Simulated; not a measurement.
# Ba, first-principles data

Ba:
```xyz
1
Lattice="-2.5253 2.5253 2.5253 2.5253 -2.5253 2.5253 2.5253 2.5253 -2.5253" Properties=species:S:1:pos:R:3 pbc="T T T"
Ba     0.0000     0.0000     0.0000
```

Space group Im-3m (No. 229), bcc (W type); conventional cell a = b = c = 5.0506 Å, α = β = γ = 90.00°.

Method: plane-wave PAW r²SCAN+D4. The cell and atoms are relaxed at this level. Other levels are named where they apply.

Cell and energy:

| Quantity | Result |
|---|---|
| Volume per atom | 64.42 Å³ |
| Density | 3.54 g/cm³ |

Electronic structure:

| Property | Result |
|---|---|
| Electronic character | metallic (no gap) |
| Density of states at the Fermi level | 1.1 states/eV per atom (mean over ±0.08 eV) |

Measured values beside these (the calculation is for a static lattice, so differences also hold thermal and zero-point effects unless the basis says static lattice):

```tsv
quantity	measured	r²SCAN+D4	basis and source
a (Å)	4.995	5.051	static lattice; 0 K; as given in Gábor I. Csonka, John P. Perdew, Adrienn Ruzsinszky et al., Physical Review B (2009), arXiv:0903.4037
```

The r²SCAN+D4 relaxation kept the symmetry of its start. The pairwise dispersion correction was not fitted to metals. Scalar-relativistic: spin–orbit coupling is off unless named, which matters more the heavier the elements.

Potentials: the later of the program's two PAW sets.
